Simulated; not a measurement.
# AlPH+ (singlet): the correlation ladder, cc-pVDZ, part 2 of 2

Gaussian basis; cc-pVDZ, core rule «outside noble gas», up to 10 orbitals frozen.

## 6. CISD

File in.yaml:

```yaml
crystal:
  periodic: [false, false, false]
  atoms:
    - {symbol: Al, position_ang: [0.000000, 0.000000, 0.187600]}
    - {symbol: P, position_ang: [0.000000, 0.000000, -1.956600]}
    - {symbol: H, position_ang: [0.000000, 0.000000, 1.769000]}
basis:
  gaussian: {orbitals: cc-pVDZ}
total_charge: 1
correlation: {active_space: {ras: {orbitals: [4, 0, 27], electrons: 8, max_holes: 2, max_particles: 2}, fixed_orbitals: true}}
```

On the command line:

```sh
$ dft run in.yaml --threads 1 --pin off --events-out ev --progress --plain --max-ram 2393MiB
```

The program printed:

```text
Functional definition: HF
  name "HF"
  cite "Fock, Z. Phys. 61, 126 (1930) doi:10.1007/BF01340294"
  parent pbe
  exchange = exact_x
  correlation = 0
416 factors; integrals over basis functions are off by at most 1.0e-3 eV
mean field evaluation 1: about -15860.3684 eV, gradient 1.0e1 eV
mean field evaluation 2: about -15860.3703 eV, gradient 1.0e1 eV
mean field evaluation 4: about -15860.9105 eV, gradient 9.1e-1 eV
mean field evaluation 8: about -15860.9182 eV, gradient 6.2e-4 eV
mean field evaluation 16: about -15860.9182 eV, gradient 8.2e-5 eV
mean field evaluation 32: about -15858.6825 eV, gradient 5.0e0 eV
mean field -15860.91816920 eV, -582.8779918016 hartree, gradient 8.4e-7 eV, S^2 0.000000; 4 other end points of the search recorded, 0 dependent functions left out
reference -15860.91816920 eV, -582.8779918016 hartree; 14, 14 occupied and 27, 27 virtual orbitals, 416 factors
state -15865.05842622 eV, -583.0301434408 hartree
Total energy: -15865.05842622 eV, -583.0301434408 hartree
```

It took 2.2 s on 1 thread of Intel Xeon at 2.50GHz, shared host.

From the report: 4,581 determinants.

## 7. CCSDT(Q) on RHF

Changes to in.yaml since step 6:

```diff
@@ -9,2 +9,3 @@
 total_charge: 1
-correlation: {active_space: {ras: {orbitals: [4, 0, 27], electrons: 8, max_holes: 2, max_particles: 2}, fixed_orbitals: true}}
+magnetization: {spin_polarized: false}
+correlation: {method: ccsdt_q, electrons: outside_noble_gas}
```

Same command.

The program printed:

```text
Functional definition: HF
  name "HF"
  cite "Fock, Z. Phys. 61, 126 (1930) doi:10.1007/BF01340294"
  parent pbe
  exchange = exact_x
  correlation = 0
749 factors; integrals over basis functions are off by at most 1.6e-7 eV
mean field evaluation 1: about -15860.3692 eV, gradient 1.0e1 eV
mean field evaluation 2: about -15860.3705 eV, gradient 1.0e1 eV
mean field evaluation 4: about -15860.9106 eV, gradient 9.1e-1 eV
mean field evaluation 8: about -15860.9182 eV, gradient 6.5e-4 eV
mean field evaluation 16: about -15859.9683 eV, gradient 1.1e1 eV
mean field evaluation 32: about -15856.5255 eV, gradient 5.6e-5 eV
mean field evaluation 64: about -15856.5254 eV, gradient 9.3e-2 eV
mean field -15860.91819621 eV, -582.8779927943 hartree, gradient 1.0e-6 eV, S^2 0.000000; 4 other end points of the search recorded, 0 dependent functions left out; unrestricted orbitals would lower it
unrestricted determinant -15862.23898461 eV, -582.9265308728 hartree, S^2 1.0197
10 core orbitals not correlated: weight in the atoms' cores, before any rotation towards them, 1.000 or more for the frozen orbitals, at most 0.000 for the correlated occupied ones
reference -15860.91819621 eV, -582.8779927943 hartree; 4, 4 occupied and 27, 27 virtual orbitals, 749 factors
second order -3.48170266 eV of doubles, -0.00000000 eV of singles
cycle   1  -4.11877605 eV  change   -6.4e-1 eV  update   8.4e-2
cycle   2  -4.50939224 eV  change   -3.9e-1 eV  update   4.5e-2
cycle   3  -4.60939078 eV  change   -1.0e-1 eV  update   2.8e-2
cycle   4  -4.61945645 eV  change   -1.0e-2 eV  update   1.9e-2
cycle   5  -4.63231218 eV  change   -1.3e-2 eV  update   1.6e-2
cycle   6  -4.65100164 eV  change   -1.9e-2 eV  update   1.5e-2
cycle   7  -4.67379550 eV  change   -2.3e-2 eV  update   1.4e-2
cycle   8  -4.72641678 eV  change   -5.3e-2 eV  update   1.3e-2
cycle   9  -4.77599728 eV  change   -5.0e-2 eV  update   1.0e-2
cycle  10  -4.79570732 eV  change   -2.0e-2 eV  update   6.8e-3
cycle  11  -4.82553059 eV  change   -3.0e-2 eV  update   4.1e-3
cycle  12  -4.82763837 eV  change   -2.1e-3 eV  update   1.7e-3
cycle  13  -4.82806393 eV  change   -4.3e-4 eV  update   8.2e-4
cycle  14  -4.83092406 eV  change   -2.9e-3 eV  update   3.9e-4
cycle  15  -4.82937996 eV  change    1.5e-3 eV  update   2.0e-4
cycle  16  -4.82964076 eV  change   -2.6e-4 eV  update   1.0e-4
cycle  17  -4.82980027 eV  change   -1.6e-4 eV  update   3.5e-5
cycle  18  -4.82979026 eV  change    1.0e-5 eV  update   1.6e-5
cycle  19  -4.82979780 eV  change   -7.5e-6 eV  update   5.4e-6
cycle  20  -4.82979628 eV  change    1.5e-6 eV  update   2.7e-6
cycle  21  -4.82979563 eV  change    6.4e-7 eV  update   1.5e-6
cycle  22  -4.82979486 eV  change    7.7e-7 eV  update   5.9e-7
cycle  23  -4.82979611 eV  change   -1.2e-6 eV  update   3.5e-7
cycle  24  -4.82979511 eV  change    1.0e-6 eV  update   3.1e-7
cycle  25  -4.82979450 eV  change    6.1e-7 eV  update   1.5e-7
cycle  26  -4.82979443 eV  change    6.9e-8 eV  update   7.4e-8
perturbative correction -0.05592802 eV, -0.0020553170 hartree
WARN: these amplitudes may be one of several solutions (largest doubles amplitude 0.84, level shift 0.00 eV)
Total energy: -15865.80391867 eV, -583.0575397829 hartree
```

It took 7.5 s on 1 thread of Intel Xeon at 2.50GHz, shared host.

From the report: correlation -4.8857 eV; T1 0.016; largest double amplitude 0.84. The report flags that the cluster equations may have other roots.

## 8. CCSDT(Q) on UHF

Changes to in.yaml since step 7:

```diff
@@ -9,3 +9,3 @@
 total_charge: 1
-magnetization: {spin_polarized: false}
+magnetization: {spin_polarized: true, initial_magnetization: 0}
 correlation: {method: ccsdt_q, electrons: outside_noble_gas}
```

Same command.

The program printed:

```text
Functional definition: HF
  name "HF"
  cite "Fock, Z. Phys. 61, 126 (1930) doi:10.1007/BF01340294"
  parent pbe
  exchange = exact_x
  correlation = 0
749 factors; integrals over basis functions are off by at most 1.6e-7 eV
mean field evaluation 1: about -15860.3692 eV, gradient 7.2e0 eV
mean field evaluation 2: about -15860.3705 eV, gradient 7.2e0 eV
mean field evaluation 4: about -15860.9106 eV, gradient 6.5e-1 eV
mean field evaluation 8: about -15860.9182 eV, gradient 9.8e-5 eV
mean field evaluation 16: about -15861.9842 eV, gradient 1.6e0 eV
mean field evaluation 32: about -15862.2351 eV, gradient 2.7e-1 eV
mean field evaluation 64: about -15860.1866 eV, gradient 4.2e-2 eV
mean field evaluation 96: about -15862.2390 eV, gradient 4.8e-3 eV
mean field evaluation 128: about -15857.1750 eV, gradient 1.2e1 eV
mean field evaluation 160: about -15862.2390 eV, gradient 1.4e-2 eV
mean field evaluation 192: about -15860.1708 eV, gradient 4.8e-1 eV
mean field evaluation 224: about -15857.2769 eV, gradient 6.9e-2 eV
mean field evaluation 256: about -15860.1867 eV, gradient 3.5e-3 eV
mean field evaluation 288: about -15862.2390 eV, gradient 1.1e-3 eV
mean field evaluation 320: about -15860.1866 eV, gradient 3.1e-2 eV
mean field evaluation 352: about -15862.2390 eV, gradient 1.3e-3 eV
mean field evaluation 384: about -15860.9200 eV, gradient 4.9e-2 eV
mean field evaluation 416: about -15860.1867 eV, gradient 2.9e-3 eV
mean field evaluation 448: about -15860.1867 eV, gradient 1.9e-3 eV
mean field -15862.23898461 eV, -582.9265308728 hartree, gradient 1.5e-6 eV, S^2 1.019669; 11 other end points of the search recorded, 0 dependent functions left out
determinant -15862.23898461 eV, -582.9265308728 hartree, with singles and doubles -15866.20614619 eV, -583.0723213716 hartree
determinant -15860.91819621 eV, -582.8779927943 hartree, with singles and doubles -15865.39284425 eV, -583.0424330767 hartree
determinant -15860.18668809 eV, -582.8511103667 hartree, with singles and doubles -15864.31607812 eV, -583.0028626512 hartree
10 core orbitals not correlated: weight in the atoms' cores, before any rotation towards them, 1.000 or more for the frozen orbitals, at most 0.000 for the correlated occupied ones
reference -15862.23898461 eV, -582.9265308728 hartree; 4, 4 occupied and 27, 27 virtual orbitals, 749 factors
second order -3.05177989 eV of doubles, -0.00000000 eV of singles
cycle   1  -3.65102322 eV  change   -6.0e-1 eV  update   7.6e-2
cycle   2  -3.99275857 eV  change   -3.4e-1 eV  update   4.0e-2
cycle   3  -4.06807927 eV  change   -7.5e-2 eV  update   2.6e-2
cycle   4  -4.09399144 eV  change   -2.6e-2 eV  update   2.1e-2
cycle   5  -4.11266813 eV  change   -1.9e-2 eV  update   2.0e-2
cycle   6  -4.16366984 eV  change   -5.1e-2 eV  update   1.9e-2
cycle   7  -4.32200074 eV  change   -1.6e-1 eV  update   1.8e-2
cycle   8  -4.43040723 eV  change   -1.1e-1 eV  update   1.1e-2
cycle   9  -4.42212026 eV  change    8.3e-3 eV  update   5.0e-3
cycle  10  -4.46462439 eV  change   -4.3e-2 eV  update   3.5e-3
cycle  11  -4.42918476 eV  change    3.5e-2 eV  update   2.1e-3
cycle  12  -4.45661594 eV  change   -2.7e-2 eV  update   1.9e-3
cycle  13  -4.44473392 eV  change    1.2e-2 eV  update   7.6e-4
cycle  14  -4.44958805 eV  change   -4.9e-3 eV  update   4.4e-4
cycle  15  -4.44876834 eV  change    8.2e-4 eV  update   8.6e-5
cycle  16  -4.44884187 eV  change   -7.4e-5 eV  update   2.8e-5
cycle  17  -4.44884243 eV  change   -5.6e-7 eV  update   1.2e-5
cycle  18  -4.44884409 eV  change   -1.7e-6 eV  update   4.8e-6
cycle  19  -4.44884675 eV  change   -2.7e-6 eV  update   2.4e-6
cycle  20  -4.44884742 eV  change   -6.6e-7 eV  update   1.2e-6
cycle  21  -4.44884645 eV  change    9.7e-7 eV  update   5.7e-7
cycle  22  -4.44884522 eV  change    1.2e-6 eV  update   3.5e-7
cycle  23  -4.44884574 eV  change   -5.2e-7 eV  update   2.1e-7
cycle  24  -4.44884584 eV  change   -9.5e-8 eV  update   1.9e-7
perturbative correction -0.07134505 eV, -0.0026218821 hartree
WARN: the results are in doubt because among natural orbitals full CI differs from the method by +1.097 eV
Total energy: -15866.75917550 eV, -583.0926448240 hartree
In doubt: among natural orbitals full CI differs from the method by +1.097 eV
```

It took 26 s on 1 thread of Intel Xeon at 2.50GHz, shared host.

From the report: ⟨S²⟩ of the determinant 1.020 (pure singlet: 0.00); correlation -4.5202 eV; T1 0.016; largest double amplitude 0.71. The determinant is far from a pure spin state, so its energy mixes those of several spin states (harmless only where they are near-degenerate, as at dissociation). The program marks this result as in doubt; its last lines say why.

## 9. All levels against the top one

No level here is safe as a reference; RCCSDT(Q) serves as a yardstick only. Rows without a time come out of other runs: HF, MP2 and CCSD of CCSD(T), CCSDT of CCSDT(Q). The times of RCCSD(T), UCCSD(T) include forces.

```tsv
method	energy from the lowest RHF (kJ/mol)	from RCCSDT(Q) (kJ/mol)	time
RHF	0.0	+471.4	
UHF	-127.4	+344.0	
RMP2	-335.9	+135.5	
UMP2	-421.9	+49.5	
CISD	-399.5	+71.9	2.2 s
RCCSD	-433.1	+38.3	
UCCSD	-512.4	-41.0	
RCCSD(T)	-449.4	+22.0	3 s
UCCSD(T)	-529.8	-58.4	13 s
BCCD(T)	-449.2	+22.2	3 s
RCCSDT	-466.0	+5.4	
UCCSDT	-556.7	-85.3	
RCCSDT(Q)	-471.4	0	7.5 s
UCCSDT(Q)	-563.6	-92.2	26 s
```

Among the levels timed on like hardware and quicker than the yardstick, those that no quicker one beats, quickest first: CISD (2.2 s, +71.9 kJ/mol); BCCD(T) (3 s, +22.2 kJ/mol); RCCSD(T) (3 s, +22.0 kJ/mol).

The program flags UCCSD(T), RCCSDT(Q), UCCSDT(Q) as in doubt (see the logs), so the zero of the table is itself unsure.

## 10. What came out

The summary covers parts 1 to 2.

| quantity | value |
| --- | --- |
| RCCSDT(Q) below the RHF energy | -4.8857 eV |
| RMP2 from RCCSDT(Q) | +135.5 kJ/mol |
| UMP2 from RCCSDT(Q) | +49.5 kJ/mol |
| RCCSD from RCCSDT(Q) | +38.3 kJ/mol |
| RCCSD(T) from RCCSDT(Q) | +22.0 kJ/mol |
| UCCSD(T) from RCCSDT(Q) | -58.4 kJ/mol |
| UCCSDT(Q) from RCCSDT(Q) | -92.2 kJ/mol |
| T1 diagnostic | 0.017 |

What this shows: RCCSD(T) misses by +22.0 kJ/mol, 4.7 % of the correlation energy. CCSD(T) misses by +22.0 kJ/mol on the restricted determinant and by -58.4 kJ/mol on the unrestricted one; the two need not hold the same state or core. Warnings: restricted reference is unstable; spin contamination.
